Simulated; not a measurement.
# C₂H₂ClFO: single points with varied inputs, part 2 of 2

Gaussian basis; the settings change from run to run. Earlier steps stand in the parts before.

## 7. rPW86-PBE/cc-pVDZ

Set apart from the defaults: a grid of angular degree 23, D3(BJ) dispersion, high accuracy.

in.yaml

```yaml
crystal:
  periodic: [false, false, false]
  atoms:
    - {symbol: O, position_ang: [0.355285, 1.364768, 0.654665]}
    - {symbol: C, position_ang: [0.556175, 0.064018, 0.375234]}
    - {symbol: C, position_ang: [-0.226598, -0.696901, -0.376985]}
    - {symbol: F, position_ang: [0.036503, -1.977508, -0.610694]}
    - {symbol: Cl, position_ang: [-1.652680, -0.126047, -1.130781]}
    - {symbol: H, position_ang: [-0.454289, 1.659014, 0.218667]}
    - {symbol: H, position_ang: [1.446804, -0.355344, 0.824295]}
basis:
  gaussian: {orbitals: cc-pVDZ, final_grid: {core_spheres: 8, valence_spheres: 7, degree: 23}}
hamiltonian: {xc: {name: rPW86-PBE}, dispersion: d3bj}
accuracy: high
output: {forces: true}
```

On the command line:

```console
$ dft run in.yaml --threads 2 --pin off --events-out ev --progress --plain --max-ram 4352MiB
```

Output:

```text
Functional definition: rPW86-PBE
  name "rPW86-PBE"
  cite "Murray, Lee & Langreth, J. Chem. Theory Comput. 5, 2754 (2009) doi:10.1021/ct900365q"
  cite "Perdew, Burke & Ernzerhof, Phys. Rev. Lett. 77, 3865 (1996) doi:10.1103/PhysRevLett.77.3865"
  parent pbe
  exchange = rpw86_x
  correlation = pbe_c
1911 factors; integrals over basis functions are off by at most 3.6e-9 eV
mean field evaluation 1: about -19408.8844 eV, gradient 5.4e1 eV
mean field evaluation 2: about -19393.4867 eV, gradient 9.8e1 eV
mean field evaluation 4: about -19415.0951 eV, gradient 8.0e0 eV
mean field evaluation 8: about -19415.2411 eV, gradient 2.4e-1 eV
mean field evaluation 16: about -19415.2412 eV, gradient 2.3e-5 eV
mean field -19415.24121272 eV, -713.4969544445 hartree, gradient 3.3e-8 eV, S^2 0.000000; 0 other end points of the search recorded, 0 dependent functions left out
the calculation of the forces begins
reference -19415.24122314 eV, -713.4969548271 hartree; 24, 24 occupied and 60, 60 virtual orbitals, 1911 factors
Total energy: -19415.37822230 eV, -713.5019894536 hartree
Atom 0 at     0.355285     1.364768     0.654665 Å, force     0.647862     0.825693     0.685739 eV/Å
Atom 1 at     0.556175     0.064018     0.375234 Å, force     0.311359     0.175498     0.257328 eV/Å
Atom 2 at    -0.226598    -0.696901    -0.376985 Å, force    -0.036995    -0.142297    -0.072505 eV/Å
Atom 3 at     0.036503    -1.977508    -0.610694 Å, force     0.248985    -1.276887    -0.239507 eV/Å
Atom 4 at    -1.652680    -0.126047    -1.130781 Å, force    -0.956743     0.429665    -0.488616 eV/Å
Atom 5 at    -0.454289     1.659014     0.218667 Å, force    -0.638286     0.158341    -0.367484 eV/Å
Atom 6 at     1.446804    -0.355344     0.824295 Å, force     0.423818    -0.170012     0.225044 eV/Å
Dipole moment:    -0.032650     0.153253     0.027099 e Å
```

Wall time 2.6 s (2 threads of Arm Neoverse V1, shared host).

Largest force 1.323 eV/Å, dipole 0.76 D.

## 8. HSE06/aug-pcseg-2

Options: density fitting with def2-universal-jkfit.

Changes to in.yaml since step 7:

```diff
@@ -11,5 +11,4 @@
 basis:
-  gaussian: {orbitals: cc-pVDZ, final_grid: {core_spheres: 8, valence_spheres: 7, degree: 23}}
-hamiltonian: {xc: {name: rPW86-PBE}, dispersion: d3bj}
-accuracy: high
+  gaussian: {orbitals: aug-pcseg-2, fitting: {mean_field: def2-universal-jkfit}}
+hamiltonian: {xc: {name: HSE06}}
 output: {forces: true}
```

The command is unchanged.

Output:

```text
Functional definition: HSE06
  name "HSE06"
  cite "Heyd, Scuseria & Ernzerhof, J. Chem. Phys. 118, 8207 (2003) doi:10.1063/1.1564060"
  cite "Krukau, Vydrov, Izmaylov & Scuseria, J. Chem. Phys. 125, 224106 (2006) doi:10.1063/1.2404663"
  cite "Heyd & Scuseria, J. Chem. Phys. 120, 7274 (2004) doi:10.1063/1.1668634"
  cite "Ernzerhof & Perdew, J. Chem. Phys. 109, 3313 (1998) doi:10.1063/1.476928"
  cite "Perdew, Burke & Ernzerhof, Phys. Rev. Lett. 77, 3865 (1996) doi:10.1103/PhysRevLett.77.3865"
  parent pbe
  parameter a = 0.25
  parameter omega = 0.11/bohr
  # The whole range is PBE's own exchange, as in plane waves. The composition of these papers is wPBEh.
  exchange = pbe_x - a*pbe_x_sr(omega) + a*exact_x_sr(omega)
  correlation = pbe_c
468 factors; integrals over basis functions are off by at most 9.9e-1 eV
468 factors; integrals over basis functions are off by at most 8.9e-7 eV
mean field evaluation 1: about -19377.2134 eV, gradient 5.6e1 eV
mean field evaluation 2: about -19367.1997 eV, gradient 8.6e1 eV
mean field evaluation 4: about -19383.5529 eV, gradient 7.7e0 eV
mean field evaluation 8: about -19383.6763 eV, gradient 1.6e-1 eV
mean field evaluation 16: about -19383.6764 eV, gradient 3.0e-5 eV
mean field -19383.67638396 eV, -712.3369683827 hartree, gradient 3.0e-5 eV, S^2 0.000000; 0 other end points of the search recorded, 0 dependent functions left out
the calculation of the forces begins
reference -19383.67645020 eV, -712.3369708169 hartree; 24, 24 occupied and 256, 256 virtual orbitals, 468 factors
Total energy: -19383.67645020 eV, -712.3369708169 hartree
Atom 0 at     0.355285     1.364768     0.654665 Å, force    -0.098315     0.028991    -0.053389 eV/Å
Atom 1 at     0.556175     0.064018     0.375234 Å, force     0.043582    -0.021985     0.019257 eV/Å
Atom 2 at    -0.226598    -0.696901    -0.376985 Å, force     0.029628     0.000194     0.013716 eV/Å
Atom 3 at     0.036503    -1.977508    -0.610694 Å, force     0.001144    -0.017236    -0.002470 eV/Å
Atom 4 at    -1.652680    -0.126047    -1.130781 Å, force    -0.032652     0.011744    -0.015272 eV/Å
Atom 5 at    -0.454289     1.659014     0.218667 Å, force     0.083600    -0.011878     0.050452 eV/Å
Atom 6 at     1.446804    -0.355344     0.824295 Å, force    -0.026988     0.010170    -0.012294 eV/Å
Dipole moment:    -0.033546     0.143530     0.023426 e Å
```

It took 8 s on 2 threads of Arm Neoverse V1, shared host; peak memory 0.7 GiB.

Largest force 0.116 eV/Å, dipole 0.72 D.

## 9. B97M-V/cc-pVTZ-DK

Changes to in.yaml since step 8:

```diff
@@ -11,4 +11,4 @@
 basis:
-  gaussian: {orbitals: aug-pcseg-2, fitting: {mean_field: def2-universal-jkfit}}
-hamiltonian: {xc: {name: HSE06}}
+  gaussian: {orbitals: cc-pVTZ-DK}
+hamiltonian: {xc: {name: B97M-V}}
 output: {forces: true}
```

The command is unchanged.

Output:

```text
Functional definition: B97M-V
  name "B97M-V"
  cite "Mardirossian & Head-Gordon, J. Chem. Phys. 142, 074111 (2015) doi:10.1063/1.4907719"
  cite "Becke, J. Chem. Phys. 107, 8554 (1997) doi:10.1063/1.475007"
  cite "Vydrov & Van Voorhis, J. Chem. Phys. 133, 244103 (2010) doi:10.1063/1.3521275"
  # Of w^i u^j: cxij and so on, Table III.
  parameter cx00 = 1.000
  parameter cx01 = 1.308
  parameter cx02 = 1.901
  parameter cx10 = 0.416
  parameter cx11 = 3.070
  parameter css00 = 1.000
  parameter css02 = -1.855
  parameter css10 = -5.668
  parameter css32 = -20.497
  parameter css42 = -20.364
  parameter cos00 = 1.000
  parameter cos01 = 1.573
  parameter cos03 = -6.298
  parameter cos10 = 2.535
  parameter cos32 = -6.427
  parameter b = 6.0
  parameter c = 0.01
  gx(w, u) = cx00 + cx01*u + cx02*u^2 + (cx10 + cx11*u)*w
  gss(w, u) = css00 + css02*u^2 + css10*w + (css32*w^3 + css42*w^4)*u^2
  gos(w, u) = cos00 + cos01*u + cos03*u^3 + cos10*w + cos32*w^3*u^2
  exchange = spin_sum(e_x_unif_s*gx(b97_w, b97_u_x))
  correlation = spin_sum(e_c_pw_mod_same_spin*gss(b97_w, b97_u_same))
      + integral(e_c_pw_mod_opposite_spin*gos(b97_w_opposite, b97_u_opposite)) + vv10(b, c)
1041 factors; their error is unknown
mean field evaluation 1: about -19427.4716 eV, gradient 5.3e1 eV
mean field evaluation 2: about -19417.2115 eV, gradient 8.5e1 eV
mean field evaluation 4: about -19433.0651 eV, gradient 7.6e0 eV
mean field evaluation 8: about -19433.1981 eV, gradient 2.7e-1 eV
mean field evaluation 16: about -19433.1612 eV, gradient 5.1e-4 eV
mean field -19433.16116519 eV, -714.1555005510 hartree, gradient 2.2e-5 eV, S^2 0.000000; 0 other end points of the search recorded, 0 dependent functions left out
the calculation of the forces begins
reference -19433.16120532 eV, -714.1555020259 hartree; 24, 24 occupied and 158, 158 virtual orbitals, 1041 factors
Total energy: -19433.16120532 eV, -714.1555020259 hartree
Relativity: scalar
Atom 0 at     0.355285     1.364768     0.654665 Å, force    -0.078130     0.190995     0.011030 eV/Å
Atom 1 at     0.556175     0.064018     0.375234 Å, force     0.139939    -0.267217     0.004325 eV/Å
Atom 2 at    -0.226598    -0.696901    -0.376985 Å, force     0.185979     0.040170     0.129129 eV/Å
Atom 3 at     0.036503    -1.977508    -0.610694 Å, force    -0.015520    -0.009139    -0.010948 eV/Å
Atom 4 at    -1.652680    -0.126047    -1.130781 Å, force    -0.124288     0.023400    -0.071723 eV/Å
Atom 5 at    -0.454289     1.659014     0.218667 Å, force     0.122385    -0.105896     0.046093 eV/Å
Atom 6 at     1.446804    -0.355344     0.824295 Å, force    -0.230365     0.127687    -0.107905 eV/Å
Dipole moment:    -0.032732     0.149869     0.025959 e Å
```

It took 14 s on 2 threads of Arm Neoverse V1, shared host.

Largest force 0.302 eV/Å, dipole 0.75 D.

## 10. wPBEh/def2-SVPD

This run has charge +1, multiplicity 2, a grid of angular degree 23.

Changes to in.yaml since step 9:

```diff
@@ -11,4 +11,6 @@
 basis:
-  gaussian: {orbitals: cc-pVTZ-DK}
-hamiltonian: {xc: {name: B97M-V}}
+  gaussian: {orbitals: def2-SVPD, final_grid: {core_spheres: 8, valence_spheres: 7, degree: 23}}
+total_charge: 1
+magnetization: {spin_polarized: true, initial_magnetization: 1}
+hamiltonian: {xc: {name: wPBEh}}
 output: {forces: true}
```

Launched as before.

Output:

```text
Functional definition: wPBEh
  name "wPBEh"
  cite "Heyd, Scuseria & Ernzerhof, J. Chem. Phys. 118, 8207 (2003) doi:10.1063/1.1564060"
  cite "Krukau, Vydrov, Izmaylov & Scuseria, J. Chem. Phys. 125, 224106 (2006) doi:10.1063/1.2404663"
  cite "Heyd & Scuseria, J. Chem. Phys. 120, 7274 (2004) doi:10.1063/1.1668634"
  cite "Ernzerhof & Perdew, J. Chem. Phys. 109, 3313 (1998) doi:10.1063/1.476928"
  cite "Perdew, Burke & Ernzerhof, Phys. Rev. Lett. 77, 3865 (1996) doi:10.1103/PhysRevLett.77.3865"
  parent pbe
  parameter a = 0.25
  parameter omega = 0.11/bohr
  exchange = wpbe_x - a*pbe_x_sr(omega) + a*exact_x_sr(omega)
  correlation = pbe_c
1122 factors; their error is unknown
127 factors; integrals over basis functions are off by at most 1.0e-6 eV
mean field evaluation 1: about -19353.4527 eV, gradient 5.0e1 eV
mean field evaluation 2: about -19330.3649 eV, gradient 9.0e1 eV
mean field evaluation 4: about -19363.4740 eV, gradient 1.1e1 eV
mean field evaluation 8: about -19364.0562 eV, gradient 1.6e-1 eV
mean field evaluation 16: about -19364.1458 eV, gradient 9.8e-4 eV
mean field -19364.14578273 eV, -711.6192320260 hartree, gradient 2.1e-5 eV, S^2 0.753161; 0 other end points of the search recorded, 0 dependent functions left out
the calculation of the forces begins
reference -19364.14583858 eV, -711.6192340782 hartree; 24, 23 occupied and 105, 106 virtual orbitals, 1122 factors
Total energy: -19364.14583858 eV, -711.6192340782 hartree
Atom 0 at     0.355285     1.364768     0.654665 Å, force     0.583832    -3.326527    -0.667619 eV/Å
Atom 1 at     0.556175     0.064018     0.375234 Å, force     2.280455     4.757409     2.992425 eV/Å
Atom 2 at    -0.226598    -0.696901    -0.376985 Å, force    -3.768858    -3.789958    -3.672462 eV/Å
Atom 3 at     0.036503    -1.977508    -0.610694 Å, force    -0.070049     2.284053     0.680883 eV/Å
Atom 4 at    -1.652680    -0.126047    -1.130781 Å, force     1.091676    -0.364131     0.602843 eV/Å
Atom 5 at    -0.454289     1.659014     0.218667 Å, force    -0.534706     0.583183    -0.165204 eV/Å
Atom 6 at     1.446804    -0.355344     0.824295 Å, force     0.417652    -0.144030     0.229134 eV/Å
Dipole moment:     0.167603     0.324544     0.212625 e Å
```

Run time: 4.3 s. Hardware: 2 threads of Arm Neoverse V1, shared host.

Largest force 6.485 eV/Å, ⟨S²⟩ 0.753.

## 11. All runs side by side

```tsv
level	charge	multiplicity	geometry	functions	energy (eV)	time
HSE06/aug-pcseg-2	0	1	relaxed	280	-19383.748	8.5 s
PBE-QIDH/def2-SVPD	1	2	relaxed	129	-19357.522	20 s
CCSDT/6-31G	0	1	shaken	53	-19346.936	48 s
PBE/ANO-RCC-VTZP	1	2	relaxed	182	-19418.166	8 s
wB97X-V/aug-cc-pVDZ	0	1	shaken	137	-19362.729	9 s
rPW86-PBE/cc-pVDZ	0	1	relaxed	84	-19415.378	2.6 s
HSE06/aug-pcseg-2	0	1	relaxed	280	-19383.676	8 s
B97M-V/cc-pVTZ-DK	0	1	relaxed	182	-19433.161	14 s
wPBEh/def2-SVPD	1	2	relaxed	129	-19364.146	4.3 s
```

## 12. Outcome

The summary covers parts 1 to 2.

```
                                         quantity                     value
                                             runs                         9
                                         quickest  rPW86-PBE/cc-pVDZ, 2.6 s
                                          slowest         CCSDT/6-31G, 48 s
spread of total energies, same state and geometry                   49.5 eV
                  dipole, same state and geometry            0.72 to 0.76 D
```

In words: CCSDT/6-31G took 19 times as long as rPW86-PBE/cc-pVDZ. The jobs differ in tasks and options as well as level. Total energies at one charge and spin differ by 49 eV between levels, so only differences within one level mean anything. Some of these runs are scalar-relativistic and others not, which shifts the totals of all-electron atoms past neon by eV; core potentials, where a basis has them, take the core out of the total altogether. At the PBE0-D4/def2-TZVP geometry and in the same state, runs without warnings or point charges leave forces up to 1.32 eV/Å (rPW86-PBE/cc-pVDZ), against 115.3 eV/Å where the atoms were moved. At that geometry and state the dipole changes by 7 % between the lowest and highest value.
